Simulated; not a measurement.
We consider zinc-blende ZnS, described by Hartree–Fock (PAW).

Total energies, extrapolated to zero smearing (they compare only within this program, potentials and cutoff; free atoms with spin allowed, lowest state found):

```json
[
 {"system": "zinc-blende ZnS, relaxed", "energy (eV/atom)": "-2085.4852"},
 {"system": "free Zn atom", "energy (eV/atom)": "-3280.0585"},
 {"system": "free S atom", "energy (eV/atom)": "-886.7189"}
]
```

### Question
Work out the cohesive energy per atom.

### Answer
E_coh = [1 × (-3280.0585) + 1 × (-886.7189)]/2 − (-2085.4852) = 2.10 eV/atom. The reference value is 3.21 eV/atom (measured, zero-point energy (9/8 kB θD) added and atomic spin-orbit splittings removed, spin-orbit-averaged atoms; as tabulated in Albrecht et al. (1997), arXiv:cond-mat/9706128), a difference of -1.11 eV/atom.

The PAW data were made under PBE.

Note: the cell's volume is over a tenth larger than the published one. This is Hartree–Fock's own overestimate, as it leaves out electron correlation, which would draw the atoms closer.
